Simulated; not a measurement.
# SiH₂ (triplet): inputs that go wrong

4 inputs are run for SiH₂ (triplet) as typed; the log has to tell whether the result can be used and what must change.

Program: an electronic-structure code, Gaussian basis. Level of theory: the settings change from run to run. These are calculated values, not measurements.

24 further runs of the same task are left out: 10 that didn't finish, 14 set aside as unsound or not needed.

### 1 What is computed

The geometry is a PBE0/def2-TZVP stationary point (not a proven minimum).

3 atoms, charge 0, spin multiplicity 3.

Atoms are counted from 1 here; the program's logs count them from 0.

Bond lengths: Si1–H2 1.486 Å, Si1–H3 1.486 Å. Angles: H2–Si1–H3 118.7°.

### 2 Attempt 1

in.yaml reads:

```yaml
crystal:
  periodic: [false, false, false]
  atoms:
    - {symbol: Si, position_ang: [0.000000, -0.050740, 0.000000]}
    - {symbol: H, position_ang: [0.000000, 0.706913, -1.278374]}
    - {symbol: H, position_ang: [0.000000, 0.706912, 1.278374]}
basis:
  gaussian: {orbitals: cc-pVDZ, fitting: {mean_field: def2-universal-jkfit}}
magnetization: {spin_polarized: false, initial_magnetization: 2}
correlation: {method: ccsd_t, frozen_orbitals: {Si: 20}}
```

Started as:

```sh
> dft run in.yaml --threads 1 --pin off --events-out ev --progress --plain --max-ram 2393MiB
```

The log of the run:

```text
Functional definition: HF
  name "HF"
  cite "Fock, Z. Phys. 61, 126 (1930) doi:10.1007/BF01340294"
  parent pbe
  exchange = exact_x
  correlation = 0
Error: "frozen_orbitals" has no count for H
```

Run time: 0.03 s. Hardware: 1 thread of Arm Neoverse V2, shared host.

Diagnosis: The run was refused. The frozen-orbital counts are incomplete or too large. Cure: leave frozen_orbitals out, or give each element a count that its core has.

### 3 Attempt 2

in.yaml reads:

```yaml
crystal:
  periodic: [false, false, false]
  atoms:
    - {symbol: Si, position_ang: [0.000000, -0.050740, 0.000000]}
    - {symbol: H, position_ang: [0.000000, 0.706913, -1.278374]}
    - {symbol: H, position_ang: [0.000000, 0.706912, 1.278374]}
basis:
  gaussian: {orbitals: cc-pVDZ}
correlation: {method: sc_nevpt2, electrons: outside_noble_gas, active_space: {window: {electrons: 4, orbitals: 4}}}
accuracy: high
scf: {lower_state_search: off}
magnetization: {spin_polarized: true, initial_magnetization: 2}
```

The command is unchanged.

The log of the run:

```text
Error: invalid value for `correlation.active_space`: it starts from restricted Hartree–Fock orbitals; set hamiltonian.xc: hf without magnetization.spin_polarized
```

It took 0.03 s on 1 thread of Arm Neoverse V2, shared host.

What is wrong: The run was refused. An active space is asked on unrestricted orbitals. Fix: drop spin_polarized: true.

### 4 Attempt 3

in.yaml reads:

```yaml
crystal:
  periodic: [false, false, false]
  atoms:
    - {symbol: Si, position_ang: [0.000000, -0.050740, 0.000000]}
    - {symbol: H, position_ang: [0.000000, 0.706913, -1.278374]}
    - {symbol: H, position_ang: [0.000000, 0.706912, 1.278374]}
basis:
  gaussian: {orbitals: cc-pVDZ}
correlation: {method: fic_mrcisd_q, electrons: outside_noble_gas, active_space: {window: {electrons: 4, orbitals: 4}}}
magnetization: {spin_polarized: true, initial_magnetization: 2}
```

Same command.

The log of the run:

```text
Error: invalid value for `correlation.active_space`: it starts from restricted Hartree–Fock orbitals; set hamiltonian.xc: hf without magnetization.spin_polarized
```

Run time: 0.03 s. Hardware: 1 thread of Arm Neoverse V2, shared host.

**Diagnosis.** The run was refused. An active space is asked on unrestricted orbitals. To mend it, drop spin_polarized: true.

### 5 Attempt 4

in.yaml reads:

```yaml
crystal:
  periodic: [false, false, false]
  atoms:
    - {symbol: Si, position_ang: [0.000000, -0.050740, 0.000000]}
    - {symbol: H, position_ang: [0.000000, 0.706913, -1.278374]}
    - {symbol: H, position_ang: [0.000000, 0.706912, 1.278374]}
basis:
  gaussian: {orbitals: def2-TZVPP, fitting: {mean_field: def2-universal-jkfit}}
magnetization: {spin_polarized: false, initial_magnetization: 2}
correlation: {method: ccsdtq, electrons: all}
```

Same command.

The log of the run:

```text
Functional definition: HF
  name "HF"
  cite "Fock, Z. Phys. 61, 126 (1930) doi:10.1007/BF01340294"
  parent pbe
  exchange = exact_x
  correlation = 0
164 factors; integrals over basis functions are off by at most 1.1e0 eV
mean field evaluation 1: about -7890.9813 eV, gradient 8.2e0 eV
mean field evaluation 2: about -7891.6653 eV, gradient 2.8e0 eV
mean field evaluation 4: about -7891.7849 eV, gradient 2.6e-1 eV
mean field evaluation 8: about -7891.6653 eV, gradient 2.8e0 eV
mean field -7891.78592763 eV, -290.0177835958 hartree, gradient 3.8e-7 eV, S^2 2.000000; 0 other end points of the search recorded, 0 dependent functions left out
mean field evaluation 16: about -7891.8403 eV, gradient 1.6e-1 eV
reference -7891.78592763 eV, -290.0177835958 hartree; 9, 7 occupied and 61, 63 virtual orbitals, 164 factors
Error: with its amplitudes the run needs 101.33 GiB of memory by its plan, which may be too low or too high, and 2.33 GiB are given
refused for memory
```

It took 1.4 s on 1 thread of Arm Neoverse V2, shared host.

What is wrong: The run was refused for memory. The method is too large for the memory allowed. To mend it, freeze cores, shrink the basis or take a lower level.

### 6 Summary

| attempt | level | ended | cause | time |
| --- | --- | --- | --- | --- |
| 1 | CCSD(T) on ROHF/cc-pVDZ | refused | the frozen-orbital counts are incomplete or too large | 0.03 s |
| 2 | NEVPT2(4,4)/cc-pVDZ | refused | an active space is asked on unrestricted orbitals | 0.03 s |
| 3 | MRCISD+Q(4,4)/cc-pVDZ | refused | an active space is asked on unrestricted orbitals | 0.03 s |
| 4 | CCSDTQ on ROHF/def2-TZVPP | out of memory | the method is too large for the memory allowed | 1.4 s |

3 refused, 1 out of memory.
